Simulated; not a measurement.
**H₃O+ (triplet): correlated methods under varied settings**

Aim: run H₃O+ (triplet) at one geometry under a spread of methods and options, and see what each costs and gives.

Method: the settings change from run to run; program: unnamed code, Gaussian basis.

13 further runs of the same task are left out: 1 for a mislabelled method, 2 that didn't finish, 10 set aside as unsound or not needed.

## Step 1: The system

The geometry is a PBE0/def2-TZVP stationary point (not a proven minimum) of the parent state, kept for this charge and spin.

4 atoms, charge 1, spin multiplicity 3.

Atoms are counted from 1 here; the program's logs count them from 0.

Bond lengths: O1–H2 0.978 Å, O1–H3 0.978 Å, O1–H4 0.978 Å. Angles: H2–O1–H3 113.0°, H2–O1–H4 113.0°, H3–O1–H4 113.0°.

## Step 2: CASCI(4,8)/6-31G

in.yaml reads:

```yaml
crystal:
  periodic: [false, false, false]
  atoms:
    - {symbol: O, position_ang: [0.000157, -0.000104, -0.041923]}
    - {symbol: H, position_ang: [0.941031, 0.014170, 0.225305]}
    - {symbol: H, position_ang: [-0.483545, 0.809421, 0.218000]}
    - {symbol: H, position_ang: [-0.459974, -0.821935, 0.222149]}
basis:
  gaussian: {orbitals: 6-31G}
total_charge: 1
magnetization: {spin_polarized: false, initial_magnetization: 2}
correlation: {active_space: {window: {electrons: 4, orbitals: 8}, fixed_orbitals: true, states: [{multiplicity: 3, weights: [0.5, 1, 1]}]}}
scf: {lower_state_search: off}
output: {forces: true}
```

Run with:

```console
$ dft run in.yaml --threads 1 --pin off --events-out ev --progress --plain --max-ram 2176MiB
```

Standard output:

```text
Functional definition: HF
  name "HF"
  cite "Fock, Z. Phys. 61, 126 (1930) doi:10.1007/BF01340294"
  parent pbe
  exchange = exact_x
  correlation = 0
these checks for a lower state are left out or cut short: starts, cluster_reference, orbital_swaps, neighbouring_geometries, increment
282 factors; integrals over basis functions are off by at most 2.2e-8 eV
mean field evaluation 1: about -2063.9083 eV, gradient 2.2e1 eV
mean field evaluation 2: about -2063.9206 eV, gradient 2.1e1 eV
mean field evaluation 4: about -2064.8422 eV, gradient 1.4e0 eV
mean field evaluation 8: about -2064.8457 eV, gradient 2.0e-4 eV
mean field -2064.84570040 eV, -75.8816798870 hartree, gradient 2.5e-6 eV, S^2 2.000000; 0 other end points of the search recorded, 0 dependent functions left out
reference -2064.84570040 eV, -75.8816798870 hartree; 6, 4 occupied and 9, 11 virtual orbitals, 282 factors
state -2065.21908753 eV, -75.8954016109 hartree
state -2062.31475644 eV, -75.7886694122 hartree
state -2062.21060710 eV, -75.7848419943 hartree
the calculation of the forces begins
WARN: the results are in doubt because the space or a class takes a part of the degenerate orbitals at -34.9360 eV
Total energy: -2062.85396292 eV, -75.8084848848 hartree
Atom 0 at     0.000157    -0.000104    -0.041923 Å, force     0.361365    -0.000405    -2.212182 eV/Å
Atom 1 at     0.941031     0.014170     0.225305 Å, force     7.500405     0.110153     0.699693 eV/Å
Atom 2 at    -0.483545     0.809421     0.218000 Å, force    -4.010683     5.467894     0.742199 eV/Å
Atom 3 at    -0.459974    -0.821935     0.222149 Å, force    -3.851087    -5.577642     0.770290 eV/Å
Dipole moment:     0.031150     0.000565     0.045189 e Å
In doubt: the space or a class takes a part of the degenerate orbitals at -34.9360 eV
Checks for a lower state left out: starts, cluster_reference, orbital_swaps, neighbouring_geometries, increment
```

Wall time 0.09 s (1 thread of Intel Xeon 6975P-C, shared host).

From the report: 400 determinants; active occupations (of the averaged states) 1.99, 1.00, 0.40, 0.40, 0.21, 0.00, 0.00, 0.00. The program marks this result as in doubt; its last lines say why.

## Step 3: HF/aug-cc-pVDZ

in.yaml reads:

```yaml
crystal:
  periodic: [false, false, false]
  atoms:
    - {symbol: O, position_ang: [0.000157, -0.000104, -0.041923]}
    - {symbol: H, position_ang: [0.941031, 0.014170, 0.225305]}
    - {symbol: H, position_ang: [-0.483545, 0.809421, 0.218000]}
    - {symbol: H, position_ang: [-0.459974, -0.821935, 0.222149]}
basis:
  gaussian: {orbitals: aug-cc-pVDZ}
total_charge: 1
magnetization: {spin_polarized: true, initial_magnetization: 2}
hamiltonian: {xc: hf}
output: {orbitals: {seedname: orbitals}}
```

Same command.

Standard output:

```text
Functional definition: HF
  name "HF"
  cite "Fock, Z. Phys. 61, 126 (1930) doi:10.1007/BF01340294"
  parent pbe
  exchange = exact_x
  correlation = 0
408 factors; their error is unknown
mean field evaluation 1: about -2064.7016 eV, gradient 2.2e1 eV
mean field evaluation 2: about -2066.1462 eV, gradient 8.5e0 eV
mean field evaluation 4: about -2066.4037 eV, gradient 2.5e-1 eV
mean field evaluation 8: about -2066.4419 eV, gradient 1.7e-4 eV
mean field -2066.44188469 eV, -75.9403385778 hartree, gradient 1.4e-5 eV, S^2 2.004021; 0 other end points of the search recorded, 0 dependent functions left out
reference -2066.44188469 eV, -75.9403385778 hartree; 6, 4 occupied and 44, 46 virtual orbitals, 408 factors
Total energy: -2066.44188469 eV, -75.9403385778 hartree
```

Wall time 0.09 s (1 thread of Intel Xeon 6975P-C, shared host).

From the report: ⟨S²⟩ of the determinant 2.004 (pure triplet: 2.00).

## Step 4: NEVPT2(6,4)/cc-pVDZ

in.yaml, as its differences from that of step 3:

```diff
@@ -8,6 +8,6 @@
 basis:
-  gaussian: {orbitals: aug-cc-pVDZ}
+  gaussian: {orbitals: cc-pVDZ}
 total_charge: 1
-magnetization: {spin_polarized: true, initial_magnetization: 2}
-hamiltonian: {xc: hf}
-output: {orbitals: {seedname: orbitals}}
+magnetization: {spin_polarized: false, initial_magnetization: 2}
+correlation: {method: sc_nevpt2, electrons: valence, active_space: {window: {electrons: 6, orbitals: 4}, states: [{multiplicity: 3, weights: [0.5, 1]}], root: 1}}
+accuracy: high
```

Launched as before.

Standard output, cut to the lines that bear on the results:

```text
Functional definition: HF
  name "HF"
  cite "Fock, Z. Phys. 61, 126 (1930) doi:10.1007/BF01340294"
  parent pbe
[...]
582 factors; integrals over basis functions are off by at most 3.1e-9 eV
[...]
mean field -2066.00285797 eV, -75.9242046433 hartree, gradient 2.3e-8 eV, S^2 2.000000; 0 other end points of the search recorded, 0 dependent functions left out
reference -2066.00285797 eV, -75.9242046433 hartree; 6, 4 occupied and 23, 25 virtual orbitals, 582 factors
state -2065.73396596 eV, -75.9143230443 hartree
state -2060.68555651 eV, -75.7287974190 hartree
state -2065.73396596 eV, -75.9143230443 hartree; corrected -2070.36375048 eV, -76.0844644872 hartree
state -2060.68555651 eV, -75.7287974190 hartree; corrected -2065.26687101 eV, -75.8971576213 hartree
WARN: 1 active orbitals are nearly empty or full. The corrections depend on them more than the energy does, and are more stable in an active space without them
Total energy: -2065.26687101 eV, -75.8971576213 hartree
```

Wall time 0.3 s (1 thread of Intel Xeon 6975P-C, shared host).

From the report: 16 determinants; active occupations (of the averaged states) 2.00, 1.67, 1.33, 1.00. The report marks this result as in doubt.

## Step 5: CCSDT(Q) on ROHF/def2-SVP

in.yaml reads:

```yaml
crystal:
  periodic: [false, false, false]
  atoms:
    - {symbol: O, position_ang: [0.000157, -0.000104, -0.041923]}
    - {symbol: H, position_ang: [0.941031, 0.014170, 0.225305]}
    - {symbol: H, position_ang: [-0.483545, 0.809421, 0.218000]}
    - {symbol: H, position_ang: [-0.459974, -0.821935, 0.222149]}
basis:
  gaussian: {orbitals: def2-SVP}
total_charge: 1
magnetization: {spin_polarized: false, initial_magnetization: 2}
correlation: {method: ccsdt_q, electrons: outside_noble_gas}
scf: {omitted_lower_state_checks: [cluster_reference]}
output: {forces: true}
```

Same command.

Standard output, cut to the lines that bear on the results:

```text
Functional definition: HF
  name "HF"
  cite "Fock, Z. Phys. 61, 126 (1930) doi:10.1007/BF01340294"
  parent pbe
[...]
511 factors; integrals over basis functions are off by at most 1.5e-7 eV
[...]
mean field -2064.05238283 eV, -75.8525260041 hartree, gradient 3.1e-6 eV, S^2 2.000000; 0 other end points of the search recorded, 0 dependent functions left out
1 core orbitals not correlated: weight in the atoms' cores, before any rotation towards them, 1.000 or more for the frozen orbitals, at most 0.000 for the correlated occupied ones
reference -2064.05238283 eV, -75.8525260041 hartree; 5, 3 occupied and 23, 25 virtual orbitals, 511 factors
second order -4.64219259 eV of doubles, -0.09241432 eV of singles
cycle   1  -5.07368382 eV  change   -3.4e-1 eV  update   4.1e-2
[...]
cycle  13  -5.31266953 eV  change   -1.9e-7 eV  update   7.5e-7
perturbative correction -0.00650700 eV, -0.0002391279 hartree
[...]
Total energy: -2069.37155936 eV, -76.0480021362 hartree
Atom 0 at     0.000157    -0.000104    -0.041923 Å, force     0.004361    -0.002906    -1.167276 eV/Å
Atom 1 at     0.941031     0.014170     0.225305 Å, force     6.525170     0.095333     0.413256 eV/Å
Atom 2 at    -0.483545     0.809421     0.218000 Å, force    -3.346435     5.606029     0.362635 eV/Å
Atom 3 at    -0.459974    -0.821935     0.222149 Å, force    -3.183097    -5.698456     0.391385 eV/Å
Dipole moment:    -0.000006     0.000005     0.002117 e Å
Checks for a lower state left out: cluster_reference
```

Run time: 19 s. Hardware: 1 thread of Intel Xeon 6975P-C, shared host; peak memory 0.47 GiB.

From the report: correlation -5.3192 eV; T1 0.012; largest double amplitude 0.03.

## Step 6: CASSCF(4,4)/6-31G

in.yaml reads:

```yaml
crystal:
  periodic: [false, false, false]
  atoms:
    - {symbol: O, position_ang: [0.000157, -0.000104, -0.041923]}
    - {symbol: H, position_ang: [0.941031, 0.014170, 0.225305]}
    - {symbol: H, position_ang: [-0.483545, 0.809421, 0.218000]}
    - {symbol: H, position_ang: [-0.459974, -0.821935, 0.222149]}
basis:
  gaussian: {orbitals: 6-31G, fitting: {mean_field: def2-universal-jkfit}}
total_charge: 1
magnetization: {spin_polarized: false, initial_magnetization: 2}
correlation: {active_space: {window: {electrons: 4, orbitals: 4}, states: [{multiplicity: 3, weights: [1, 0.5, 1]}, {multiplicity: 5, weights: [1]}], root: 1}}
accuracy: high
```

Launched as before.

Standard output:

```text
Functional definition: HF
  name "HF"
  cite "Fock, Z. Phys. 61, 126 (1930) doi:10.1007/BF01340294"
  parent pbe
  exchange = exact_x
  correlation = 0
131 factors; integrals over basis functions are off by at most 2.3e-2 eV
mean field evaluation 1: about -2063.9131 eV, gradient 2.2e1 eV
mean field evaluation 2: about -2064.6627 eV, gradient 9.0e0 eV
mean field evaluation 4: about -2064.8453 eV, gradient 5.2e-2 eV
mean field -2064.84527517 eV, -75.8816642601 hartree, gradient 9.3e-9 eV, S^2 2.000000; 0 other end points of the search recorded, 0 dependent functions left out
reference -2064.84527517 eV, -75.8816642601 hartree; 6, 4 occupied and 9, 11 virtual orbitals, 131 factors
state -2064.99380810 eV, -75.8871227445 hartree
state -2061.79368309 eV, -75.7695203197 hartree
state -2059.37596124 eV, -75.6806706803 hartree
state -2046.84872782 eV, -75.2203033435 hartree
Total energy: -2061.79368309 eV, -75.7695203197 hartree
```

Run time: 0.12 s. Hardware: 1 thread of Intel Xeon 6975P-C, shared host.

From the report: 36 determinants; active occupations (of the averaged states) 1.43, 1.28, 0.85, 0.44.

## Step 7: CISD/6-31G

in.yaml reads:

```yaml
crystal:
  periodic: [false, false, false]
  atoms:
    - {symbol: O, position_ang: [0.000157, -0.000104, -0.041923]}
    - {symbol: H, position_ang: [0.941031, 0.014170, 0.225305]}
    - {symbol: H, position_ang: [-0.483545, 0.809421, 0.218000]}
    - {symbol: H, position_ang: [-0.459974, -0.821935, 0.222149]}
basis:
  gaussian: {orbitals: 6-31G}
total_charge: 1
magnetization: {spin_polarized: false, initial_magnetization: 2}
correlation: {active_space: {ras: {orbitals: [3, 2, 9], electrons: 8, max_holes: 2, max_particles: 2}, fixed_orbitals: true}}
accuracy: high
scf: {lower_state_search: off}
```

The command is unchanged.

Standard output:

```text
Functional definition: HF
  name "HF"
  cite "Fock, Z. Phys. 61, 126 (1930) doi:10.1007/BF01340294"
  parent pbe
  exchange = exact_x
  correlation = 0
these checks for a lower state are left out or cut short: stability, starts, cluster_reference, orbital_swaps, neighbouring_geometries, increment
284 factors; integrals over basis functions are off by at most 7.5e-9 eV
mean field evaluation 1: about -2063.9083 eV, gradient 2.2e1 eV
mean field evaluation 2: about -2063.9206 eV, gradient 2.1e1 eV
mean field evaluation 4: about -2064.8422 eV, gradient 1.4e0 eV
mean field evaluation 8: about -2064.8457 eV, gradient 2.0e-4 eV
mean field -2064.84570043 eV, -75.8816798881 hartree, gradient 1.6e-8 eV, S^2 2.000000; 0 other end points of the search recorded, 0 dependent functions left out
reference -2064.84570043 eV, -75.8816798881 hartree; 6, 4 occupied and 9, 11 virtual orbitals, 284 factors
state -2067.92395795 eV, -75.9948037656 hartree
Total energy: -2067.92395795 eV, -75.9948037656 hartree
Checks for a lower state left out: stability, starts, cluster_reference, orbital_swaps, neighbouring_geometries, increment
```

It took 0.21 s on 1 thread of Intel Xeon 6975P-C, shared host.

From the report: 3,638 determinants.

## Step 8: CCSDT on UHF/cc-pVDZ

in.yaml reads:

```yaml
crystal:
  periodic: [false, false, false]
  atoms:
    - {symbol: O, position_ang: [0.000157, -0.000104, -0.041923]}
    - {symbol: H, position_ang: [0.941031, 0.014170, 0.225305]}
    - {symbol: H, position_ang: [-0.483545, 0.809421, 0.218000]}
    - {symbol: H, position_ang: [-0.459974, -0.821935, 0.222149]}
basis:
  gaussian: {orbitals: cc-pVDZ, fitting: {mean_field: def2-universal-jkfit}}
total_charge: 1
magnetization: {spin_polarized: true, initial_magnetization: 2}
correlation: {method: ccsdt, electrons: all, diis_vectors: 1}
output: {forces: true}
```

Launched as before.

Standard output, cut to the lines that bear on the results:

```text
Functional definition: HF
  name "HF"
  cite "Fock, Z. Phys. 61, 126 (1930) doi:10.1007/BF01340294"
  parent pbe
[...]
131 factors; integrals over basis functions are off by at most 2.2e-1 eV
[...]
mean field -2066.12327344 eV, -75.9286298303 hartree, gradient 2.0e-6 eV, S^2 2.003658; 2 other end points of the search recorded, 0 dependent functions left out
determinant -2066.12327344 eV, -75.9286298303 hartree, with singles and doubles -2071.29468743 eV, -76.1186757890 hartree
determinant -2063.45221707 eV, -75.8304703192 hartree, with singles and doubles -2068.53809980 eV, -76.0173730621 hartree
determinant -2063.43821362 eV, -75.8299557017 hartree, with singles and doubles -2068.53218608 eV, -76.0171557369 hartree
reference -2066.12327344 eV, -75.9286298303 hartree; 6, 4 occupied and 23, 25 virtual orbitals, 131 factors
second order -4.68138696 eV of doubles, -0.00000000 eV of singles
cycle   1  -5.02921336 eV  change   -3.5e-1 eV  update   4.2e-2
[...]
cycle  23  -5.27487483 eV  change    2.8e-7 eV  update   5.1e-7
[...]
Total energy: -2071.39814827 eV, -76.1224779049 hartree
Atom 0 at     0.000157    -0.000104    -0.041923 Å, force     0.003988    -0.002660    -1.068574 eV/Å
Atom 1 at     0.941031     0.014170     0.225305 Å, force     6.516512     0.095124     0.380324 eV/Å
Atom 2 at    -0.483545     0.809421     0.218000 Å, force    -3.341809     5.598402     0.329770 eV/Å
Atom 3 at    -0.459974    -0.821935     0.222149 Å, force    -3.178691    -5.690866     0.358481 eV/Å
Dipole moment:    -0.000068     0.000046     0.018436 e Å
```

Run time: 14 s. Hardware: 1 thread of Intel Xeon 6975P-C, shared host; peak memory 0.43 GiB.

From the report: ⟨S²⟩ of the determinant 2.004 (pure triplet: 2.00); correlation -5.2749 eV; T1 0.008; largest double amplitude 0.03.

## Step 9: CISD/def2-TZVP

in.yaml reads:

```yaml
crystal:
  periodic: [false, false, false]
  atoms:
    - {symbol: O, position_ang: [0.000157, -0.000104, -0.041923]}
    - {symbol: H, position_ang: [0.941031, 0.014170, 0.225305]}
    - {symbol: H, position_ang: [-0.483545, 0.809421, 0.218000]}
    - {symbol: H, position_ang: [-0.459974, -0.821935, 0.222149]}
basis:
  gaussian: {orbitals: def2-TZVP}
total_charge: 1
magnetization: {spin_polarized: false, initial_magnetization: 2}
correlation: {active_space: {ras: {orbitals: [3, 2, 43], electrons: 8, max_holes: 2, max_particles: 2}, fixed_orbitals: true}}
output: {forces: true}
```

Same command.

Standard output, cut to the lines that bear on the results:

```text
Functional definition: HF
  name "HF"
  cite "Fock, Z. Phys. 61, 126 (1930) doi:10.1007/BF01340294"
  parent pbe
[...]
356 factors; integrals over basis functions are off by at most 1.3e-3 eV
[...]
mean field -2066.86603742 eV, -75.9559259032 hartree, gradient 2.5e-6 eV, S^2 2.000000; 0 other end points of the search recorded, 0 dependent functions left out
reference -2066.86603742 eV, -75.9559259032 hartree; 6, 4 occupied and 43, 45 virtual orbitals, 356 factors
state -2072.93974101 eV, -76.1791303930 hartree
[...]
Total energy: -2072.93974101 eV, -76.1791303930 hartree
Atom 0 at     0.000157    -0.000104    -0.041923 Å, force     0.002113    -0.001408    -0.565809 eV/Å
Atom 1 at     0.941031     0.014170     0.225305 Å, force     6.213714     0.090320     0.211611 eV/Å
Atom 2 at    -0.483545     0.809421     0.218000 Å, force    -3.185676     5.337409     0.163412 eV/Å
Atom 3 at    -0.459974    -0.821935     0.222149 Å, force    -3.030151    -5.426321     0.190786 eV/Å
Dipole moment:    -0.000042     0.000029     0.011544 e Å
```

It took 2.6 s on 1 thread of Intel Xeon 6975P-C, shared host.

From the report: 77,470 determinants.

## Step 10: MRCISD+Q(relaxed)(2,5)/6-31G*

in.yaml reads:

```yaml
crystal:
  periodic: [false, false, false]
  atoms:
    - {symbol: O, position_ang: [0.000157, -0.000104, -0.041923]}
    - {symbol: H, position_ang: [0.941031, 0.014170, 0.225305]}
    - {symbol: H, position_ang: [-0.483545, 0.809421, 0.218000]}
    - {symbol: H, position_ang: [-0.459974, -0.821935, 0.222149]}
basis:
  gaussian: {orbitals: "6-31G*"}
total_charge: 1
magnetization: {spin_polarized: false, initial_magnetization: 2}
correlation: {method: fic_mrcisd_q_relaxed, electrons: valence, active_space: {window: {electrons: 2, orbitals: 5}}}
accuracy: high
```

The command is unchanged.

Standard output, cut to the lines that bear on the results:

```text
Functional definition: HF
  name "HF"
  cite "Fock, Z. Phys. 61, 126 (1930) doi:10.1007/BF01340294"
  parent pbe
[...]
375 factors; integrals over basis functions are off by at most 3.8e-9 eV
[...]
mean field -2065.24151857 eV, -75.8962259366 hartree, gradient 2.2e-8 eV, S^2 2.000000; 0 other end points of the search recorded, 0 dependent functions left out
reference -2065.24151857 eV, -75.8962259366 hartree; 6, 4 occupied and 15, 17 virtual orbitals, 375 factors
state -2065.27679680 eV, -75.8975223876 hartree
contracted CI cycle   1: correlation -0.00000000 eV, -0.0000000000 hartree, residual 2.21e1 eV
contracted CI cycle   2: correlation -4.38736284 eV, -0.1612326105 hartree, residual 3.68e0 eV
contracted CI cycle   3: correlation -4.52591902 eV, -0.1663244561 hartree, residual 1.01e0 eV
contracted CI cycle   4: correlation -4.53717336 eV, -0.1667380455 hartree, residual 2.90e-1 eV
[...]
contracted CI cycle   8: correlation -4.53835624 eV, -0.1667815158 hartree, residual 6.32e-3 eV
contracted CI cycle   9: correlation -4.53835671 eV, -0.1667815328 hartree, residual 1.90e-3 eV
contracted CI cycle  10: correlation -4.53835676 eV, -0.1667815346 hartree, residual 6.25e-4 eV
contracted CI cycle  11: correlation -4.53835676 eV, -0.1667815348 hartree, residual 2.19e-4 eV
contracted CI cycle  12: correlation -4.53835676 eV, -0.1667815348 hartree, residual 1.09e-4 eV
contracted CI cycle  13: correlation -4.53835676 eV, -0.1667815348 hartree, residual 4.31e-5 eV
contracted CI cycle  14: correlation -4.53835676 eV, -0.1667815348 hartree, residual 1.57e-5 eV
contracted CI cycle  15: correlation -4.53835676 eV, -0.1667815348 hartree, residual 6.31e-6 eV
contracted CI cycle  16: correlation -4.53835676 eV, -0.1667815348 hartree, residual 2.17e-6 eV
state -2065.27679680 eV, -75.8975223876 hartree; corrected -2070.04580586 eV, -76.0727802380 hartree
WARN: 1 active orbitals are nearly empty or full. The corrections depend on them more than the energy does, and are more stable in an active space without them
Total energy: -2070.04580586 eV, -76.0727802380 hartree
```

Run time: 0.57 s. Hardware: 1 thread of Intel Xeon 6975P-C, shared host.

From the report: 25 determinants; active occupations 1.00, 1.00, 0.00, 0.00, 0.00. The report marks this result as in doubt.

## Step 11: All runs side by side

Where basis and cores are those of an earlier FCI/6-31G run (-2068.0541 eV), and the state is the same kind, the miss against it is given. † marks a result that the program doubts.

```
                                               level         correlated  functions  energy (eV)  from FCI (meV)    time
         CASCI(4,8)/6-31G (mean of several states) †                            15   -2062.8540                  0.09 s
                                      HF/aug-cc-pVDZ                            50   -2066.4419                  0.09 s
NEVPT2(6,4)/cc-pVDZ (excited root 1 of an average) †            valence         29   -2065.2669                   0.3 s
                           CCSDT(Q) on ROHF/def2-SVP  outside noble gas         29   -2069.3716                    19 s
    CASSCF(4,4)/6-31G (excited root 1 of an average)                            15   -2061.7937                  0.12 s
                                          CISD/6-31G  outside noble gas         15   -2067.9240           130.1  0.21 s
                                CCSDT on UHF/cc-pVDZ                all         29   -2071.3981                    14 s
                                      CISD/def2-TZVP  outside noble gas         49   -2072.9397                   2.6 s
                     MRCISD+Q(relaxed)(2,5)/6-31G* †            valence         21   -2070.0458                  0.57 s
```

## Step 12: Outcome

| quantity | value |
| --- | --- |
| runs | 9 |
| quickest | CASCI(4,8)/6-31G (mean of several states) †, 0.09 s |
| slowest | CCSDT(Q) on ROHF/def2-SVP, 19 s |

What this shows: Total energies in different bases, with other cores or another treatment of relativity can't be set against each other. CCSDT(Q) on ROHF/def2-SVP took 211 times as long as CASCI(4,8)/6-31G (mean of several states) †; the jobs differ in more than the method.
